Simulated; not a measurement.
# AlO (quartet): the correlation ladder at distance Al1–O2 = 3.946 Å, 6-31G, part 2 of 2

Gaussian basis; 6-31G, core rule «outside noble gas», up to 6 orbitals frozen. The steps go on from the part before.

**12. CASSCF and MRCISD+Q, 5 electrons in 5 orbitals**

in.yaml reads:

```yaml
crystal:
  periodic: [false, false, false]
  atoms:
    - {symbol: Al, position_ang: [0.000000, 0.000000, 0.000000]}
    - {symbol: O, position_ang: [0.000000, 0.000000, 3.946000]}
basis:
  gaussian: {orbitals: 6-31G}
magnetization: {spin_polarized: false, initial_magnetization: 3}
correlation: {method: fic_mrcisd_q, electrons: outside_noble_gas, active_space: {window: {electrons: 5, orbitals: 5}}}
```

Command:

```sh
$ dft run in.yaml --threads 1 --pin off --events-out ev --progress --plain --max-ram 2393MiB
```

Log, shortened:

```text
Functional definition: HF
  name "HF"
  cite "Fock, Z. Phys. 61, 126 (1930) doi:10.1007/BF01340294"
  parent pbe
[...]
213 factors; integrals over basis functions are off by at most 3.9e-4 eV
[...]
mean field -8616.03315904 eV, -316.6333784379 hartree, gradient 1.2e-6 eV, S^2 3.750000; 16 other end points of the search recorded, 0 dependent functions left out
reference -8616.03315904 eV, -316.6333784379 hartree; 12, 9 occupied and 10, 13 virtual orbitals, 213 factors
state -8616.38051774 eV, -316.6461436346 hartree
contracted CI cycle   1: correlation 0.00000000 eV, 0.0000000000 hartree, residual 1.23e1 eV
contracted CI cycle   2: correlation -1.91872590 eV, -0.0705118764 hartree, residual 1.93e0 eV
contracted CI cycle   3: correlation -2.01396079 eV, -0.0740116941 hartree, residual 6.02e-1 eV
contracted CI cycle   4: correlation -2.02358876 eV, -0.0743655152 hartree, residual 2.04e-1 eV
contracted CI cycle   5: correlation -2.02449195 eV, -0.0743987068 hartree, residual 6.51e-2 eV
contracted CI cycle   6: correlation -2.02459558 eV, -0.0744025152 hartree, residual 2.23e-2 eV
contracted CI cycle   7: correlation -2.02461086 eV, -0.0744030767 hartree, residual 1.37e-2 eV
contracted CI cycle   8: correlation -2.02462205 eV, -0.0744034881 hartree, residual 1.51e-2 eV
contracted CI cycle   9: correlation -2.02463393 eV, -0.0744039247 hartree, residual 1.16e-2 eV
contracted CI cycle  10: correlation -2.02463676 eV, -0.0744040286 hartree, residual 3.75e-3 eV
contracted CI cycle  11: correlation -2.02463710 eV, -0.0744040412 hartree, residual 1.47e-3 eV
state -8616.38051774 eV, -316.6461436346 hartree; corrected -8618.49273804 eV, -316.7237662986 hartree
Total energy: -8618.49273804 eV, -316.7237662986 hartree
```

It took 1.1 s on 1 thread of Arm Neoverse V2, shared host.

From the report: 4 determinants; active occupations 1.95, 1.00, 1.00, 1.00, 0.05.

**13. CASSCF and NEVPT2, 5 electrons in 5 orbitals**

Changes to in.yaml since step 12:

```diff
@@ -8,2 +8,2 @@
 magnetization: {spin_polarized: false, initial_magnetization: 3}
-correlation: {method: fic_mrcisd_q, electrons: outside_noble_gas, active_space: {window: {electrons: 5, orbitals: 5}}}
+correlation: {method: sc_nevpt2, electrons: outside_noble_gas, active_space: {window: {electrons: 5, orbitals: 5}}}
```

Same command.

Log, shortened:

```text
Functional definition: HF
  name "HF"
  cite "Fock, Z. Phys. 61, 126 (1930) doi:10.1007/BF01340294"
  parent pbe
[...]
213 factors; integrals over basis functions are off by at most 3.9e-4 eV
[...]
mean field -8616.03315904 eV, -316.6333784379 hartree, gradient 1.2e-6 eV, S^2 3.750000; 16 other end points of the search recorded, 0 dependent functions left out
reference -8616.03315904 eV, -316.6333784379 hartree; 12, 9 occupied and 10, 13 virtual orbitals, 213 factors
state -8616.38051774 eV, -316.6461436346 hartree
state -8616.38051774 eV, -316.6461436346 hartree; corrected -8617.96862866 eV, -316.7045056345 hartree
Total energy: -8617.96862866 eV, -316.7045056345 hartree
```

Run time: 0.84 s. Hardware: 1 thread of Arm Neoverse V2, shared host.

From the report: 4 determinants; active occupations 1.95, 1.00, 1.00, 1.00, 0.05.

**14. CASSCF and MRCISD+Q, 9 electrons in 8 orbitals**

in.yaml reads:

```yaml
crystal:
  periodic: [false, false, false]
  atoms:
    - {symbol: Al, position_ang: [0.000000, 0.000000, 0.000000]}
    - {symbol: O, position_ang: [0.000000, 0.000000, 3.946000]}
basis:
  gaussian: {orbitals: 6-31G}
magnetization: {spin_polarized: false, initial_magnetization: 3}
correlation: {method: fic_mrcisd_q, electrons: outside_noble_gas, active_space: {window: {electrons: 9, orbitals: 8}, shells: [{species: Al, l: s, shell: 3}, {species: Al, l: p, shell: 3}, {species: O, l: s, shell: 2}, {species: O, l: p, shell: 2}]}}
```

The command is unchanged.

Log, shortened:

```text
Functional definition: HF
  name "HF"
  cite "Fock, Z. Phys. 61, 126 (1930) doi:10.1007/BF01340294"
  parent pbe
[...]
366 factors; integrals over basis functions are off by at most 3.3e-8 eV
[...]
mean field -8616.03322433 eV, -316.6333808372 hartree, gradient 1.0e-6 eV, S^2 3.750000; 18 other end points of the search recorded, 0 dependent functions left out
reference -8616.03322433 eV, -316.6333808372 hartree; 12, 9 occupied and 10, 13 virtual orbitals, 366 factors
state -8616.68392059 eV, -316.6572934836 hartree
contracted CI cycle   1: correlation 0.00000000 eV, 0.0000000000 hartree, residual 1.21e1 eV
contracted CI cycle   2: correlation -1.72661268 eV, -0.0634518457 hartree, residual 1.33e0 eV
contracted CI cycle   3: correlation -1.75674657 eV, -0.0645592455 hartree, residual 2.89e-1 eV
contracted CI cycle   4: correlation -1.75838526 eV, -0.0646194664 hartree, residual 5.79e-2 eV
contracted CI cycle   5: correlation -1.75844216 eV, -0.0646215574 hartree, residual 8.47e-3 eV
contracted CI cycle   6: correlation -1.75844340 eV, -0.0646216031 hartree, residual 2.00e-3 eV
contracted CI cycle   7: correlation -1.75844348 eV, -0.0646216060 hartree, residual 4.49e-4 eV
state -8616.68392059 eV, -316.6572934836 hartree; corrected -8618.48888030 eV, -316.7236245294 hartree
Total energy: -8618.48888030 eV, -316.7236245294 hartree
Checks for a lower state left out: starts, orbital_swaps
```

It took 2 s on 1 thread of Arm Neoverse V2, shared host.

From the report: 392 determinants; active occupations 2.00, 2.00, 1.91, 1.00, 1.00, 1.00, 0.04, 0.04.

**15. CASSCF and NEVPT2, 9 electrons in 8 orbitals**

in.yaml reads:

```yaml
crystal:
  periodic: [false, false, false]
  atoms:
    - {symbol: Al, position_ang: [0.000000, 0.000000, 0.000000]}
    - {symbol: O, position_ang: [0.000000, 0.000000, 3.946000]}
basis:
  gaussian: {orbitals: 6-31G}
magnetization: {spin_polarized: false, initial_magnetization: 3}
correlation: {method: sc_nevpt2, electrons: outside_noble_gas, active_space: {window: {electrons: 9, orbitals: 8}, shells: [{species: Al, l: s, shell: 3}, {species: Al, l: p, shell: 3}, {species: O, l: s, shell: 2}, {species: O, l: p, shell: 2}]}}
```

The command is unchanged.

Log, shortened:

```text
Functional definition: HF
  name "HF"
  cite "Fock, Z. Phys. 61, 126 (1930) doi:10.1007/BF01340294"
  parent pbe
[...]
366 factors; integrals over basis functions are off by at most 3.3e-8 eV
[...]
mean field -8616.03322433 eV, -316.6333808372 hartree, gradient 1.0e-6 eV, S^2 3.750000; 18 other end points of the search recorded, 0 dependent functions left out
reference -8616.03322433 eV, -316.6333808372 hartree; 12, 9 occupied and 10, 13 virtual orbitals, 366 factors
state -8616.68392059 eV, -316.6572934836 hartree
state -8616.68392059 eV, -316.6572934836 hartree; corrected -8617.94180254 eV, -316.7035197926 hartree
Total energy: -8617.94180254 eV, -316.7035197926 hartree
Checks for a lower state left out: starts, orbital_swaps
```

Wall time 1.4 s (1 thread of Arm Neoverse V2, shared host).

From the report: 392 determinants; active occupations 2.00, 2.00, 1.91, 1.00, 1.00, 1.00, 0.04, 0.04.

**16. Full CI**

in.yaml reads:

```yaml
crystal:
  periodic: [false, false, false]
  atoms:
    - {symbol: Al, position_ang: [0.000000, 0.000000, 0.000000]}
    - {symbol: O, position_ang: [0.000000, 0.000000, 3.946000]}
basis:
  gaussian: {orbitals: 6-31G}
magnetization: {spin_polarized: false, initial_magnetization: 3}
correlation: {method: fci, electrons: outside_noble_gas}
```

Same command.

Log, shortened:

```text
Functional definition: HF
  name "HF"
  cite "Fock, Z. Phys. 61, 126 (1930) doi:10.1007/BF01340294"
  parent pbe
[...]
366 factors; integrals over basis functions are off by at most 3.3e-8 eV
[...]
mean field -8616.03322433 eV, -316.6333808372 hartree, gradient 2.5e-9 eV, S^2 3.750000; 18 other end points of the search recorded, 0 dependent functions left out
[...]
determinant -8616.03322433 eV, -316.6333808372 hartree, with singles and doubles -8618.47632120 eV, -316.7231629910 hartree
determinant -8616.00181861 eV, -316.6322266980 hartree, with singles and doubles -8618.43532081 eV, -316.7216562544 hartree
determinant -8615.99358073 eV, -316.6319239615 hartree, with singles and doubles -8618.42662018 eV, -316.7213365121 hartree
determinant -8616.03322433 eV, -316.6333808372 hartree, with singles and doubles -8618.47676839 eV, -316.7231794251 hartree
determinant -8616.00181861 eV, -316.6322266980 hartree, with singles and doubles -8618.43542764 eV, -316.7216601805 hartree
determinant -8615.99358073 eV, -316.6319239615 hartree, with singles and doubles -8618.42681829 eV, -316.7213437925 hartree
6 core orbitals not correlated: weight in the atoms' cores, before any rotation towards them, 1.000 or more for the frozen orbitals, at most 0.000 for the correlated occupied ones
reference -8616.03322433 eV, -316.6333808372 hartree; 6, 3 occupied and 10, 13 virtual orbitals, 366 factors
state -8618.49719119 eV, -316.7239299490 hartree
Total energy: -8618.49719119 eV, -316.7239299490 hartree
```

Run time: 30 s. Hardware: 1 thread of Arm Neoverse V2, shared host; peak memory 0.27 GiB.

From the report: 1,121,120 determinants, symmetry B2.

**17. How many determinants matter**

Natural occupations of the FCI state about the gap (report; correlated orbitals 1 to 10): 1.989, 1.951, 1.906, 1.026, 0.995, 0.968, 0.069, 0.042, 0.016, 0.010. The count of effectively unpaired electrons, Σ n²(2 − n)², is 3.06; a single determinant of this spin has 3.

**18. The ladder**

The yardstick is full CI for this spin, exact in this basis with these frozen cores. Rows without a time come out of other runs: HF, MP2 and CCSD of CCSD(T), CCSDT of CCSDT(Q), CASSCF and MRCISD of the multireference runs. The times of RCCSD(T), UCCSD(T) include forces.

Differences are taken before rounding.

```
          method  energy from the lowest RHF (meV)  from FCI (meV)    time
             RHF                               0.0         +2464.0        
             UHF                             -60.3         +2403.7        
            RMP2                           -1865.4          +598.6        
            UMP2                           -1886.3          +577.7        
            CISD                           -2336.2          +127.9  0.84 s
           RCCSD                           -2443.6           +20.4        
           UCCSD                           -2444.8           +19.2        
        RCCSD(T)                           -2457.0            +7.0   1.4 s
        UCCSD(T)                           -2458.1            +5.9   1.5 s
         BCCD(T)                           -2456.9            +7.1   1.4 s
          RCCSDT                           -2462.7            +1.3        
          UCCSDT                           -2463.8            +0.3        
          CISDTQ                           -2460.0            +4.0     8 s
       RCCSDT(Q)                           -2463.6            +0.4   3.6 s
       UCCSDT(Q)                           -2464.7            -0.7   3.4 s
         RCCSDTQ                           -2464.0             0.0    64 s
         UCCSDTQ                           -2465.1            -1.1    53 s
     CASSCF pair                            -347.4         +2116.7        
     NEVPT2 pair                           -1935.5          +528.6  0.84 s
     MRCISD pair                           -2372.0           +92.0        
   MRCISD+Q pair                           -2459.6            +4.5   1.1 s
  CASSCF valence                            -650.8         +1813.3        
  NEVPT2 valence                           -1908.6          +555.4   1.4 s
  MRCISD valence                           -2409.2           +54.8        
MRCISD+Q valence                           -2455.7            +8.3     2 s
             FCI                           -2464.0               0    30 s
```

Among the levels timed on like hardware and quicker than the yardstick, those that no quicker one beats, quickest first: CISD (0.84 s, +127.9 meV); MRCISD+Q pair (1.1 s, +4.5 meV); UCCSDT(Q) (3.4 s, -0.7 meV); RCCSDT(Q) (3.6 s, +0.4 meV).

**19. Summary of results**

This closing draws on all 2 parts.

```
                         quantity                                                                                                                                       value
         FCI below the RHF energy                                                                                                                                  -2.4640 eV
                    RMP2 from FCI                                                                                                                                  +598.6 meV
                    UMP2 from FCI                                                                                                                                  +577.7 meV
                   RCCSD from FCI                                                                                                                                   +20.4 meV
                RCCSD(T) from FCI                                                                                                                                    +7.0 meV
                UCCSD(T) from FCI                                                                                                                                    +5.9 meV
               RCCSDT(Q) from FCI                                                                                                                                    +0.4 meV
               UCCSDT(Q) from FCI                                                                                                                                    -0.7 meV
             NEVPT2 pair from FCI                                                                                                                                  +528.6 meV
           MRCISD+Q pair from FCI                                                                                                                                    +4.5 meV
          NEVPT2 valence from FCI                                                                                                                                  +555.4 meV
levels within 1 kcal/mol (43 meV)  RCCSD, UCCSD, RCCSD(T), UCCSD(T), BCCD(T), RCCSDT, UCCSDT, CISDTQ, RCCSDT(Q), UCCSDT(Q), RCCSDTQ, UCCSDTQ, MRCISD+Q pair, MRCISD+Q valence
                    T1 diagnostic                                                                                                                                       0.011
   effectively unpaired electrons                                                                                                                                        3.06
```

RCCSD(T) misses by +7.0 meV, 0.3 % of the correlation energy. One determinant dominates. Of the multireference levels listed MRCISD+Q pair comes nearest in total energy (+4.5 meV), which doesn't show that its space is the better one. These misses are within one basis, not against nature; the frozen cores of restricted and unrestricted runs differ, which can shift their rows.

For cost: RCCSDT(Q) gets within 0.4 meV in 3.6 s, where FCI took 30 s; the quickest level in the cost chart, CISD, takes 0.84 s and misses by 127.9 meV.
